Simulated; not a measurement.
**Ladder of methods for the bulk modulus of zinc-blende CuI**

Reference value: 36.6 GPa (measured, temperature not stated, no zero-point or thermal correction; as tabulated in Gopakumar et al. (2017), arXiv:1612.07068).

### Question
What do LDA, PBE, PBE+SOC, PBEsol, revPBE, RPBE, PBE-D3(BJ), r²SCAN, r²SCAN+rVV10, B3LYP (VWN-RPA form), HSE06, Hartree–Fock give, and how far is each from the reference?

### Answer

```csv
level (code),value (GPa),cell (Å³/atom),difference (%)
LDA,56.8,25.18,+55
PBE,39.0,28.08,+6.6
PBE+SOC,38.6,28.12,+5.5
PBEsol,49.4,26.19,+35
revPBE,32.9,29.23,-10.1
RPBE,30.9,29.71,-15.6
PBE-D3(BJ),46.8,26.60,+28
r²SCAN,43.8,27.31,+19.7
r²SCAN+rVV10,47.6,26.72,+30
B3LYP (VWN-RPA form),30.8,30.19,-15.8
HSE06,36.7,28.29,+0.3
Hartree–Fock,16.7,36.56,-54
```

The reference's temperature isn't stated, so close values are not ranked against it. Off by more than 20 %, or 28 % on the side where a correction would as a rule narrow the miss (bounds picked here): LDA (+55 %), Hartree–Fock (-54 %), PBEsol (+35 %), r²SCAN+rVV10 (+30 %).

The measured value isn't corrected to a static lattice, so vibrations enter the comparison. A static lattice is as a rule stiffer than a warm one, by over a tenth in soft solids.  Hartree–Fock: the cell is over a tenth larger than the published one: the level's own overestimate, in the same zinc-blende structure as the other rows. Each level is taken at its own relaxed cell. Cutoffs and k meshes differ between the levels. The program's density-functional and Hartree–Fock values are scalar-relativistic unless marked +SOC, with PAW data made under PBE.

Differences are worked out from the printed values.

The program is an electronic-structure code.
